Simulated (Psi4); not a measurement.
# CS (SMILES [C-]#[S+]): TPSS/cc-pVTZ

What is the vertical singlet–triplet gap of CS at TPSS/cc-pVTZ? 

The results are computed with Psi4 1.11.

7 further runs of the same task are left out: 5 that didn't finish, 2 set aside as unsound or not needed.

**The experiment to reproduce.**

From NIST CCCBDB, for the gas: dipole moment 1.98 D.

The runs below are set against these values where they give the same quantity.

## (1) Starting point

CS: 2 atoms, total charge 0, spin state singlet. As SMILES, `[C-]#[S+]`. The bond length is the measured one.

Bond lengths: C1–S2 1.535 Å.

## (2) Energy and forces at TPSS/cc-pVTZ

job.py reads:

```python
import psi4

psi4.set_memory(1600000000)
psi4.set_num_threads(1)
psi4.core.set_output_file('cs.out', False)

mol = psi4.geometry("""
0 1
C      0.00000000     0.00000000     0.00000000
S      0.00000000     0.00000000     2.90061811
units au
symmetry c1
""")

psi4.set_options({
    'basis': 'cc-pVTZ',
    'reference': 'rks',
    'puream': True,
    'e_convergence': 1e-09,
    'd_convergence': 1e-08,
    'scf_type': 'pk',
    'dft_radial_points': 99,
    'dft_spherical_points': 590,
})

energy_value, wavefunction = psi4.gradient('tpss', return_wfn=True)
print('gradient / Eh bohr^-1')
print(energy_value.np.round(6))
print(f'energy = {wavefunction.energy():.10f} Eh')
```

Run with:

```
$ python job.py
```

cs.out:

```text
[...]
  Running in c1 symmetry.
[...]
  Nuclear repulsion =   33.096394064780903
[...]
  Multiplicity = 1
[...]
  Nalpha       = 11
  Nbeta        = 11
[...]
    Number of basis functions: 64
[...]
   @RKS iter   1:  -436.03433871230936   -6.13308e-02   1.03416e-02 ADIIS/DIIS
[...]
   @RKS iter  10:  -436.27323677036907   -1.51203e-11   3.95286e-09 DIIS
[...]
    Orbital Energies [Eh]
    ---------------------
    Doubly Occupied:
       1A    -88.432922     2A    -10.083210     3A     -7.794617
       4A     -5.771905     5A     -5.771905     6A     -5.770640
       7A     -0.778841     8A     -0.484461     9A     -0.328265
      10A     -0.328265    11A     -0.275604
[...]
  @RKS Final Energy:  -436.27323677036907
   => Energetics <=
    Nuclear Repulsion Energy =             33.0963940647809025
    One-Electron Energy =                -665.9677842932219392
    Two-Electron Energy =                 227.5963279441730265
    DFT Exchange-Correlation Energy =     -30.9981744861011208
    Empirical Dispersion Energy =           0.0000000000000000
    VV10 Nonlocal Energy =                  0.0000000000000000
    Total Energy =                       -436.2732367703690670
[...]
 Multipole Moments:
 ------------------------------------------------------------------------------------
     Multipole            Electronic (a.u.)      Nuclear  (a.u.)        Total (a.u.)
 ------------------------------------------------------------------------------------
 L = 1.  Multiply by 2.5417464519 to convert [e a0] to [Debye]
 Dipole X            :         -0.0000000            0.0000000           -0.0000000
 Dipole Y            :         -0.0000000            0.0000000           -0.0000000
 Dipole Z            :          0.7201429            0.0110540            0.7311968
 Magnitude           :                                                    0.7311968
[...]
  -Total Gradient:
     Atom            X                  Y                   Z
    ------   -----------------  -----------------  -----------------
       1       -0.000000000000    -0.000000000000     0.014053456664
       2       -0.000000000000    -0.000000000000    -0.014059486481
[...]
```

Standard output:

```text
gradient / Eh bohr^-1
[[-0.       -0.        0.014053]
 [-0.       -0.       -0.014059]]
energy = -436.2732367704 Eh
```

It took 11 s on 1 thread of Intel Xeon 6975P-C (Granite Rapids), shared host; peak memory 0.92 GiB.

## (3) The triplet, same level

cs.inp reads:

```
memory 1600 mb

molecule {
  0 3
  C      0.00000000     0.00000000     0.00000000
  S      0.00000000     0.00000000     2.90061811
  units bohr
  symmetry c1
}

set globals {
  reference uks
  puream true
  e_convergence 1e-09
  d_convergence 1e-08
  scf_type pk
  dft_radial_points 99
  dft_spherical_points 590
  maxiter 200
}

result, w = gradient('tpss/cc-pVTZ', return_wfn=True)
```

Run with:

```
$ psi4 -i cs.inp -o cs.out -n 1
```

cs.out:

```text
[...]
  Running in c1 symmetry.
[...]
  Nuclear repulsion =   33.096394064780903
[...]
  Multiplicity = 3
[...]
  Nalpha       = 12
  Nbeta        = 10
[...]
    Number of basis functions: 64
[...]
   @UKS iter   1:  -435.99240738749228   -1.93994e-02   8.45451e-03 DIIS/ADIIS
[...]
   @UKS iter  12:  -436.15498222589730   -8.58336e-12   7.17011e-09 DIIS
[...]
   @S^2 Observed:                2.025837798E+00
[...]
    Orbital Energies [Eh]
    ---------------------
    Alpha Occupied:
       1A    -88.429996     2A    -10.101962     3A     -7.786976
       4A     -5.768892     5A     -5.764718     6A     -5.760249
       7A     -0.779317     8A     -0.505122     9A     -0.351846
      10A     -0.333639    11A     -0.328935    12A     -0.152653
    Alpha Virtual:
      13A     -0.136858    14A      0.064935    15A      0.197721
      16A      0.243455    17A      0.244967    18A      0.262639
      19A      0.297004    20A      0.298205    21A      0.322281
      22A      0.322965    23A      0.327723    24A      0.392489
      25A      0.392517    26A      0.583248    27A      0.665487
[...]
  @UKS Final Energy:  -436.15498222589730
   => Energetics <=
    Nuclear Repulsion Energy =             33.0963940647809025
    One-Electron Energy =                -665.9105838502027837
    Two-Electron Energy =                 227.6954275479977241
    DFT Exchange-Correlation Energy =     -31.0362199884731993
    Empirical Dispersion Energy =           0.0000000000000000
    VV10 Nonlocal Energy =                  0.0000000000000000
    Total Energy =                       -436.1549822258972995
[...]
 Multipole Moments:
 ------------------------------------------------------------------------------------
     Multipole            Electronic (a.u.)      Nuclear  (a.u.)        Total (a.u.)
 ------------------------------------------------------------------------------------
 L = 1.  Multiply by 2.5417464519 to convert [e a0] to [Debye]
 Dipole X            :         -0.0000000            0.0000000           -0.0000000
 Dipole Y            :          0.0000000            0.0000000            0.0000000
 Dipole Z            :         -0.0083113            0.0110540            0.0027427
 Magnitude           :                                                    0.0027427
[...]
  -Total Gradient:
     Atom            X                  Y                   Z
    ------   -----------------  -----------------  -----------------
       1       -0.000000000000    -0.000000000000     0.043683249416
       2        0.000000000000    -0.000000000000    -0.043688614317
[...]
```

Run time: 13 s. Hardware: 1 thread of Intel Xeon 6975P-C (Granite Rapids), shared host; peak memory 0.93 GiB.

## (4) What came out

Level: TPSS/cc-pVTZ.

| quantity | value |
| --- | --- |
| singlet: total energy | -436.27324 Eh |
| singlet: dipole moment | 1.86 D |
| singlet: HOMO energy | -7.50 eV |
| singlet: LUMO energy | -3.17 eV |
| singlet: HOMO–LUMO gap | 4.33 eV |
| singlet: largest force on an atom | 0.723 eV/Å |
| triplet: total energy | -436.15498 Eh |
| triplet: dipole moment | 0.01 D |
| triplet: HOMO energy (highest over α and β) | -4.15 eV |
| triplet: ⟨S²⟩ | 2.026 |
| triplet: largest force on an atom | 2.247 eV/Å |
| vertical energy of the triplet above the singlet | 3.218 eV |

At this shape the triplet lies 3.22 eV (310 kJ/mol) above the singlet. The largest force (singlet) is 0.72 eV/Å: the shape isn't a stationary point for this species at this level. At TPSS/cc-pVTZ: The measured dipole moment is 1.98 D (NIST CCCBDB); the computed value is 0.12 D (6 %) too low.
